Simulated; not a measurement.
# SiH3Cl (singlet): PBE, r2SCAN, PBE0, B3LYP, r2SCANh, wB97M-V over vertical spin and charge gaps and displaced geometries, cc-pVDZ, part 2 of 3

Gaussian basis; cc-pVDZ, all electrons in the functionals. The steps go on from the part before.

## 13. PBE0, charge 0, triplet

Contents of in.yaml:

```yaml
crystal:
  periodic: [false, false, false]
  atoms:
    - {symbol: Si, position_ang: [-1.072479, -0.007685, 0.003080]}
    - {symbol: Cl, position_ang: [0.981221, 0.007031, -0.002818]}
    - {symbol: H, position_ang: [-1.553167, 1.392849, 0.006592]}
    - {symbol: H, position_ang: [-1.534582, -0.714857, 1.219196]}
    - {symbol: H, position_ang: [-1.541592, -0.711165, -1.212494]}
basis:
  gaussian: {orbitals: cc-pVDZ}
magnetization: {spin_polarized: true, initial_magnetization: 2}
hamiltonian: {xc: {name: PBE0}}
output: {forces: true, orbitals: {seedname: orbitals}}
```

The run is started by

```console
$ dft run in.yaml --threads 1 --pin off --events-out ev --progress --plain --max-ram 2393MiB
```

What it wrote (excerpt; [...] marks lines left out):

```text
Functional definition: PBE0
  name "PBE0"
  cite "Adamo & Barone, J. Chem. Phys. 110, 6158 (1999) doi:10.1063/1.478522"
  cite "Perdew, Burke & Ernzerhof, Phys. Rev. Lett. 77, 3865 (1996) doi:10.1103/PhysRevLett.77.3865"
  parent pbe
[...]
505 factors; integrals over basis functions are off by at most 1.0e-3 eV
[...]
mean field -20435.45806548 eV, -750.9892322555 hartree, gradient 2.3e-6 eV, S^2 2.004786; 9 other end points of the search recorded, 0 dependent functions left out
[...]
WARN: the results are in doubt because the forces break the atoms' symmetry
[...]
Atom 1 at     0.981221     0.007031    -0.002818 Å, force     5.341264    -0.002750    -0.086490 eV/Å
Atom 2 at    -1.553167     1.392849     0.006592 Å, force    -0.058233     0.349660    -0.416825 eV/Å
Atom 3 at    -1.534582    -0.714857     1.219196 Å, force    -0.050394    -0.536979     0.093219 eV/Å
Atom 4 at    -1.541592    -0.711165    -1.212494 Å, force    -0.377222    -0.476719    -0.822590 eV/Å
Dipole moment:     0.222381    -0.051440    -0.092788 e Å
In doubt: the forces break the atoms' symmetry
```

Run time: 13 s. Hardware: 1 thread of Arm Neoverse V1, shared host.

From the report: ⟨S²⟩ of the determinant 2.005 (pure triplet: 2.00). Mind the lines of doubt at the end of the log.

From charge 0, singlet: +689.7 kJ/mol.

## 14. PBE0, charge 1, doublet

in.yaml, as its differences from that of step 13:

```diff
@@ -10,4 +10,5 @@
   gaussian: {orbitals: cc-pVDZ}
-magnetization: {spin_polarized: true, initial_magnetization: 2}
+total_charge: 1
+magnetization: {spin_polarized: true, initial_magnetization: 1}
 hamiltonian: {xc: {name: PBE0}}
-output: {forces: true, orbitals: {seedname: orbitals}}
+output: {orbitals: {seedname: orbitals}}
```

Launched as before.

What it wrote (excerpt; [...] marks lines left out):

```text
Functional definition: PBE0
  name "PBE0"
  cite "Adamo & Barone, J. Chem. Phys. 110, 6158 (1999) doi:10.1063/1.478522"
  cite "Perdew, Burke & Ernzerhof, Phys. Rev. Lett. 77, 3865 (1996) doi:10.1103/PhysRevLett.77.3865"
  parent pbe
[...]
505 factors; integrals over basis functions are off by at most 1.0e-3 eV
[...]
mean field -20431.17909748 eV, -750.8319830819 hartree, gradient 2.9e-6 eV, S^2 0.757297; 3 other end points of the search recorded, 0 dependent functions left out
reference -20431.17911884 eV, -750.8319838666 hartree; 17, 16 occupied and 34, 35 virtual orbitals, 505 factors
Total energy: -20431.17911884 eV, -750.8319838666 hartree
```

Wall time 6.5 s (1 thread of Arm Neoverse V1, shared host).

From the report: ⟨S²⟩ of the determinant 0.757 (pure doublet: 0.75).

From charge 0, singlet: +1102.5 kJ/mol.

## 15. PBE0, displaced geometry v1

Contents of in.yaml:

```yaml
crystal:
  periodic: [false, false, false]
  atoms:
    - {symbol: Si, position_ang: [-1.070422, 0.000609, 0.011340]}
    - {symbol: Cl, position_ang: [0.982445, -0.000817, -0.005711]}
    - {symbol: H, position_ang: [-1.503979, 1.444311, -0.038914]}
    - {symbol: H, position_ang: [-1.588170, -0.726209, 1.203492]}
    - {symbol: H, position_ang: [-1.637566, -0.706338, -1.279687]}
basis:
  gaussian: {orbitals: cc-pVDZ}
hamiltonian: {xc: {name: PBE0}}
output: {orbitals: {seedname: orbitals}}
```

Same command.

What it wrote (excerpt; [...] marks lines left out):

```text
Functional definition: PBE0
  name "PBE0"
  cite "Adamo & Barone, J. Chem. Phys. 110, 6158 (1999) doi:10.1063/1.478522"
  cite "Perdew, Burke & Ernzerhof, Phys. Rev. Lett. 77, 3865 (1996) doi:10.1103/PhysRevLett.77.3865"
  parent pbe
[...]
505 factors; integrals over basis functions are off by at most 1.0e-3 eV
[...]
mean field -20442.53883647 eV, -751.2494457899 hartree, gradient 2.3e-5 eV, S^2 0.000000; 0 other end points of the search recorded, 0 dependent functions left out
reference -20442.53885843 eV, -751.2494465966 hartree; 17, 17 occupied and 34, 34 virtual orbitals, 505 factors
Total energy: -20442.53885843 eV, -751.2494465966 hartree
```

Wall time 1.2 s (1 thread of Arm Neoverse V1, shared host).

From charge 0, singlet: +6.5 kJ/mol.

## 16. PBE0, displaced geometry v2

Contents of in.yaml:

```yaml
crystal:
  periodic: [false, false, false]
  atoms:
    - {symbol: Si, position_ang: [-0.981610, -0.009089, -0.002244]}
    - {symbol: Cl, position_ang: [0.907216, 0.014001, 0.003452]}
    - {symbol: H, position_ang: [-1.550552, 1.367395, 0.004682]}
    - {symbol: H, position_ang: [-1.448857, -0.795580, 1.235500]}
    - {symbol: H, position_ang: [-1.558927, -0.811022, -1.299074]}
basis:
  gaussian: {orbitals: cc-pVDZ}
hamiltonian: {xc: {name: PBE0}}
output: {forces: true, orbitals: {seedname: orbitals}}
```

The command is unchanged.

What it wrote (excerpt; [...] marks lines left out):

```text
Functional definition: PBE0
  name "PBE0"
  cite "Adamo & Barone, J. Chem. Phys. 110, 6158 (1999) doi:10.1063/1.478522"
  cite "Perdew, Burke & Ernzerhof, Phys. Rev. Lett. 77, 3865 (1996) doi:10.1103/PhysRevLett.77.3865"
  parent pbe
[...]
505 factors; integrals over basis functions are off by at most 9.7e-4 eV
[...]
Atom 1 at     0.907216     0.014001     0.003452 Å, force     5.261358     0.153217    -0.091800 eV/Å
Atom 2 at    -1.550552     1.367395     0.004682 Å, force    -0.012051     0.097665     0.005779 eV/Å
Atom 3 at    -1.448857    -0.795580     1.235500 Å, force     0.100341     0.438711    -0.529861 eV/Å
Atom 4 at    -1.558927    -0.811022    -1.299074 Å, force     0.666816     0.931221     1.353779 eV/Å
Dipole moment:    -0.072157     0.047467     0.017671 e Å
```

It took 1.4 s on 1 thread of Arm Neoverse V1, shared host.

From charge 0, singlet: +57.0 kJ/mol.

## 17. B3LYP, charge 0, singlet

Contents of in.yaml:

```yaml
crystal:
  periodic: [false, false, false]
  atoms:
    - {symbol: Si, position_ang: [-1.072479, -0.007685, 0.003080]}
    - {symbol: Cl, position_ang: [0.981221, 0.007031, -0.002818]}
    - {symbol: H, position_ang: [-1.553167, 1.392849, 0.006592]}
    - {symbol: H, position_ang: [-1.534582, -0.714857, 1.219196]}
    - {symbol: H, position_ang: [-1.541592, -0.711165, -1.212494]}
basis:
  gaussian: {orbitals: cc-pVDZ}
hamiltonian: {xc: {name: B3LYP}}
```

Launched as before.

What it wrote (excerpt; [...] marks lines left out):

```text
Functional definition: B3LYP
  name "B3LYP"
  cite "Stephens, Devlin, Chabalowski & Frisch, J. Phys. Chem. 98, 11623 (1994) doi:10.1021/j100096a001"
  cite "Becke, Phys. Rev. A 38, 3098 (1988) doi:10.1103/PhysRevA.38.3098"
  cite "Lee, Yang & Parr, Phys. Rev. B 37, 785 (1988) doi:10.1103/PhysRevB.37.785"
  cite "Vosko, Wilk & Nusair, Can. J. Phys. 58, 1200 (1980) doi:10.1139/p80-159"
[...]
505 factors; integrals over basis functions are off by at most 1.0e-3 eV
[...]
mean field -20451.14834536 eV, -751.5658394058 hartree, gradient 6.5e-5 eV, S^2 0.000000; 0 other end points of the search recorded, 0 dependent functions left out
reference -20451.14855773 eV, -751.5658472103 hartree; 17, 17 occupied and 34, 34 virtual orbitals, 505 factors
Total energy: -20451.14855773 eV, -751.5658472103 hartree
```

Run time: 1.1 s. Hardware: 1 thread of Arm Neoverse V1, shared host.

## 18. B3LYP, charge 0, triplet

in.yaml, as its differences from that of step 17:

```diff
@@ -10,2 +10,3 @@
   gaussian: {orbitals: cc-pVDZ}
+magnetization: {spin_polarized: true, initial_magnetization: 2}
 hamiltonian: {xc: {name: B3LYP}}
```

The command is unchanged.

What it wrote (excerpt; [...] marks lines left out):

```text
Functional definition: B3LYP
  name "B3LYP"
  cite "Stephens, Devlin, Chabalowski & Frisch, J. Phys. Chem. 98, 11623 (1994) doi:10.1021/j100096a001"
  cite "Becke, Phys. Rev. A 38, 3098 (1988) doi:10.1103/PhysRevA.38.3098"
  cite "Lee, Yang & Parr, Phys. Rev. B 37, 785 (1988) doi:10.1103/PhysRevB.37.785"
  cite "Vosko, Wilk & Nusair, Can. J. Phys. 58, 1200 (1980) doi:10.1139/p80-159"
[...]
505 factors; integrals over basis functions are off by at most 1.0e-3 eV
[...]
mean field -20443.99358074 eV, -751.3029066558 hartree, gradient 7.6e-6 eV, S^2 2.004109; 9 other end points of the search recorded, 0 dependent functions left out
reference -20443.99379159 eV, -751.3029144043 hartree; 18, 16 occupied and 33, 35 virtual orbitals, 505 factors
Total energy: -20443.99379159 eV, -751.3029144043 hartree
```

Wall time 12 s (1 thread of Arm Neoverse V1, shared host).

From the report: ⟨S²⟩ of the determinant 2.004 (pure triplet: 2.00).

From charge 0, singlet: +690.3 kJ/mol.

## 19. B3LYP, charge 1, doublet

in.yaml, as its differences from that of step 18:

```diff
@@ -10,3 +10,4 @@
   gaussian: {orbitals: cc-pVDZ}
-magnetization: {spin_polarized: true, initial_magnetization: 2}
+total_charge: 1
+magnetization: {spin_polarized: true, initial_magnetization: 1}
 hamiltonian: {xc: {name: B3LYP}}
```

Same command.

What it wrote (excerpt; [...] marks lines left out):

```text
Functional definition: B3LYP
  name "B3LYP"
  cite "Stephens, Devlin, Chabalowski & Frisch, J. Phys. Chem. 98, 11623 (1994) doi:10.1021/j100096a001"
  cite "Becke, Phys. Rev. A 38, 3098 (1988) doi:10.1103/PhysRevA.38.3098"
  cite "Lee, Yang & Parr, Phys. Rev. B 37, 785 (1988) doi:10.1103/PhysRevB.37.785"
  cite "Vosko, Wilk & Nusair, Can. J. Phys. 58, 1200 (1980) doi:10.1139/p80-159"
[...]
505 factors; integrals over basis functions are off by at most 1.0e-3 eV
[...]
mean field -20439.77736524 eV, -751.1479635938 hartree, gradient 1.5e-6 eV, S^2 0.756164; 6 other end points of the search recorded, 0 dependent functions left out
reference -20439.77756872 eV, -751.1479710717 hartree; 17, 16 occupied and 34, 35 virtual orbitals, 505 factors
Total energy: -20439.77756872 eV, -751.1479710717 hartree
```

Run time: 12 s. Hardware: 1 thread of Arm Neoverse V1, shared host.

From the report: ⟨S²⟩ of the determinant 0.756 (pure doublet: 0.75).

From charge 0, singlet: +1097.1 kJ/mol.

## 20. B3LYP, displaced geometry v1

Contents of in.yaml:

```yaml
crystal:
  periodic: [false, false, false]
  atoms:
    - {symbol: Si, position_ang: [-1.070422, 0.000609, 0.011340]}
    - {symbol: Cl, position_ang: [0.982445, -0.000817, -0.005711]}
    - {symbol: H, position_ang: [-1.503979, 1.444311, -0.038914]}
    - {symbol: H, position_ang: [-1.588170, -0.726209, 1.203492]}
    - {symbol: H, position_ang: [-1.637566, -0.706338, -1.279687]}
basis:
  gaussian: {orbitals: cc-pVDZ}
hamiltonian: {xc: {name: B3LYP}}
```

The command is unchanged.

What it wrote (excerpt; [...] marks lines left out):

```text
Functional definition: B3LYP
  name "B3LYP"
  cite "Stephens, Devlin, Chabalowski & Frisch, J. Phys. Chem. 98, 11623 (1994) doi:10.1021/j100096a001"
  cite "Becke, Phys. Rev. A 38, 3098 (1988) doi:10.1103/PhysRevA.38.3098"
  cite "Lee, Yang & Parr, Phys. Rev. B 37, 785 (1988) doi:10.1103/PhysRevB.37.785"
  cite "Vosko, Wilk & Nusair, Can. J. Phys. 58, 1200 (1980) doi:10.1139/p80-159"
[...]
505 factors; integrals over basis functions are off by at most 1.0e-3 eV
[...]
mean field -20451.07741274 eV, -751.5632326799 hartree, gradient 7.2e-5 eV, S^2 0.000000; 0 other end points of the search recorded, 0 dependent functions left out
reference -20451.07762681 eV, -751.5632405471 hartree; 17, 17 occupied and 34, 34 virtual orbitals, 505 factors
Total energy: -20451.07762681 eV, -751.5632405471 hartree
```

It took 1.1 s on 1 thread of Arm Neoverse V1, shared host.

From charge 0, singlet: +6.8 kJ/mol.

## 21. B3LYP, displaced geometry v2

Contents of in.yaml:

```yaml
crystal:
  periodic: [false, false, false]
  atoms:
    - {symbol: Si, position_ang: [-0.981610, -0.009089, -0.002244]}
    - {symbol: Cl, position_ang: [0.907216, 0.014001, 0.003452]}
    - {symbol: H, position_ang: [-1.550552, 1.367395, 0.004682]}
    - {symbol: H, position_ang: [-1.448857, -0.795580, 1.235500]}
    - {symbol: H, position_ang: [-1.558927, -0.811022, -1.299074]}
basis:
  gaussian: {orbitals: cc-pVDZ}
hamiltonian: {xc: {name: B3LYP}}
```

The command is unchanged.

What it wrote (excerpt; [...] marks lines left out):

```text
Functional definition: B3LYP
  name "B3LYP"
  cite "Stephens, Devlin, Chabalowski & Frisch, J. Phys. Chem. 98, 11623 (1994) doi:10.1021/j100096a001"
  cite "Becke, Phys. Rev. A 38, 3098 (1988) doi:10.1103/PhysRevA.38.3098"
  cite "Lee, Yang & Parr, Phys. Rev. B 37, 785 (1988) doi:10.1103/PhysRevB.37.785"
  cite "Vosko, Wilk & Nusair, Can. J. Phys. 58, 1200 (1980) doi:10.1139/p80-159"
[...]
505 factors; integrals over basis functions are off by at most 9.7e-4 eV
[...]
mean field -20450.51288943 eV, -751.5424868309 hartree, gradient 4.0e-5 eV, S^2 0.000000; 0 other end points of the search recorded, 0 dependent functions left out
reference -20450.51310601 eV, -751.5424947904 hartree; 17, 17 occupied and 34, 34 virtual orbitals, 505 factors
Total energy: -20450.51310601 eV, -751.5424947904 hartree
```

Wall time 1.1 s (1 thread of Arm Neoverse V1, shared host).

From charge 0, singlet: +61.3 kJ/mol.

## 22. r2SCANh, charge 0, singlet

Contents of in.yaml:

```yaml
crystal:
  periodic: [false, false, false]
  atoms:
    - {symbol: Si, position_ang: [-1.072479, -0.007685, 0.003080]}
    - {symbol: Cl, position_ang: [0.981221, 0.007031, -0.002818]}
    - {symbol: H, position_ang: [-1.553167, 1.392849, 0.006592]}
    - {symbol: H, position_ang: [-1.534582, -0.714857, 1.219196]}
    - {symbol: H, position_ang: [-1.541592, -0.711165, -1.212494]}
basis:
  gaussian: {orbitals: cc-pVDZ}
hamiltonian: {xc: {name: r2SCANh}}
```

Same command.

What it wrote (excerpt; [...] marks lines left out):

```text
Functional definition: r2SCANh
  name "r2SCANh"
  cite "Bursch, Neugebauer, Ehlert & Grimme, J. Chem. Phys. 156, 134105 (2022) doi:10.1063/5.0086040"
  cite "Furness, Kaplan, Ning, Perdew & Sun, J. Phys. Chem. Lett. 11, 8208 (2020) doi:10.1021/acs.jpclett.0c02405"
  cite "Furness, Kaplan, Ning, Perdew & Sun, J. Phys. Chem. Lett. 11, 9248 (2020) doi:10.1021/acs.jpclett.0c03077"
  parent r2scan
[...]
505 factors; integrals over basis functions are off by at most 1.0e-3 eV
[...]
mean field -20448.44457674 eV, -751.4664777416 hartree, gradient 2.7e-6 eV, S^2 0.000000; 0 other end points of the search recorded, 0 dependent functions left out
reference -20448.44458387 eV, -751.4664780037 hartree; 17, 17 occupied and 34, 34 virtual orbitals, 505 factors
Total energy: -20448.44458387 eV, -751.4664780037 hartree
```

Run time: 2.2 s. Hardware: 1 thread of Arm Neoverse V1, shared host.

## 23. r2SCANh, charge 0, triplet

in.yaml, as its differences from that of step 22:

```diff
@@ -10,2 +10,3 @@
   gaussian: {orbitals: cc-pVDZ}
+magnetization: {spin_polarized: true, initial_magnetization: 2}
 hamiltonian: {xc: {name: r2SCANh}}
```

Same command.

What it wrote (excerpt; [...] marks lines left out):

```text
Functional definition: r2SCANh
  name "r2SCANh"
  cite "Bursch, Neugebauer, Ehlert & Grimme, J. Chem. Phys. 156, 134105 (2022) doi:10.1063/5.0086040"
  cite "Furness, Kaplan, Ning, Perdew & Sun, J. Phys. Chem. Lett. 11, 8208 (2020) doi:10.1021/acs.jpclett.0c02405"
  cite "Furness, Kaplan, Ning, Perdew & Sun, J. Phys. Chem. Lett. 11, 9248 (2020) doi:10.1021/acs.jpclett.0c03077"
  parent r2scan
[...]
505 factors; integrals over basis functions are off by at most 1.0e-3 eV
[...]
mean field -20441.30963708 eV, -751.2042735452 hartree, gradient 1.3e-6 eV, S^2 2.005972; 7 other end points of the search recorded, 0 dependent functions left out
reference -20441.30964604 eV, -751.2042738745 hartree; 18, 16 occupied and 33, 35 virtual orbitals, 505 factors
Total energy: -20441.30964604 eV, -751.2042738745 hartree
```

Wall time 32 s (1 thread of Arm Neoverse V1, shared host).

From the report: ⟨S²⟩ of the determinant 2.006 (pure triplet: 2.00).

From charge 0, singlet: +688.4 kJ/mol.

## 24. r2SCANh, charge 1, doublet

in.yaml, as its differences from that of step 23:

```diff
@@ -10,3 +10,4 @@
   gaussian: {orbitals: cc-pVDZ}
-magnetization: {spin_polarized: true, initial_magnetization: 2}
+total_charge: 1
+magnetization: {spin_polarized: true, initial_magnetization: 1}
 hamiltonian: {xc: {name: r2SCANh}}
```

Launched as before.

What it wrote (excerpt; [...] marks lines left out):

```text
Functional definition: r2SCANh
  name "r2SCANh"
  cite "Bursch, Neugebauer, Ehlert & Grimme, J. Chem. Phys. 156, 134105 (2022) doi:10.1063/5.0086040"
  cite "Furness, Kaplan, Ning, Perdew & Sun, J. Phys. Chem. Lett. 11, 8208 (2020) doi:10.1021/acs.jpclett.0c02405"
  cite "Furness, Kaplan, Ning, Perdew & Sun, J. Phys. Chem. Lett. 11, 9248 (2020) doi:10.1021/acs.jpclett.0c03077"
  parent r2scan
[...]
505 factors; integrals over basis functions are off by at most 1.0e-3 eV
[...]
mean field -20437.02324181 eV, -751.0467514246 hartree, gradient 1.5e-6 eV, S^2 0.759196; 6 other end points of the search recorded, 0 dependent functions left out
reference -20437.02324996 eV, -751.0467517240 hartree; 17, 16 occupied and 34, 35 virtual orbitals, 505 factors
Total energy: -20437.02324996 eV, -751.0467517240 hartree
```

Run time: 26 s. Hardware: 1 thread of Arm Neoverse V1, shared host.

From the report: ⟨S²⟩ of the determinant 0.759 (pure doublet: 0.75).

From charge 0, singlet: +1102.0 kJ/mol.

(Continued in part 3 of 3.)
